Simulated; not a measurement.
According to LDA in a plane-wave PAW code, SiNi3 in the Cu3Au type structure (Pm-3m) relaxes to a = 3.428 Å. Si has 12 nearest neighbours from 2.42 Å (cuboctahedral); Ni has 12 nearest neighbours from 2.42 Å (cuboctahedral). Its formation energy from the elements is -549 meV/atom, with no fitted shifts.

Electronic character: metallic (no gap).

An equation-of-state fit gives a bulk modulus of 259 GPa. The relaxed-ion elastic constants in GPa are C11 = 385, C12 = 196, C44 = 155. The elastic constants imply a Debye temperature near 597 K. The highest mode at Γ lies at 10.35 THz.

Measured, for comparison: a (Å) 3.510 [temperature not stated; as given in Metallic Nickel Silicides: Experiments and Theory for NiSi and First Principles Calculations for Other Phases, arXiv:1602.05840] against 3.428. The calculation is for a static lattice.

Symmetry was held in the LDA relaxation; of distortions, only those at the zone centre were tested. No spin polarisation was allowed. As this level gives no gap, shear constants depend on the k-mesh and smearing (Fermi–Dirac, 0.1 eV here). As this level gives no gap, phonon frequencies hold no LO–TO term and depend on the k-mesh and smearing (Fermi–Dirac, 0.1 eV here). The references are the lowest solids computed at this level, not always the standard phases.

Potentials: the later of the program's two PAW sets.
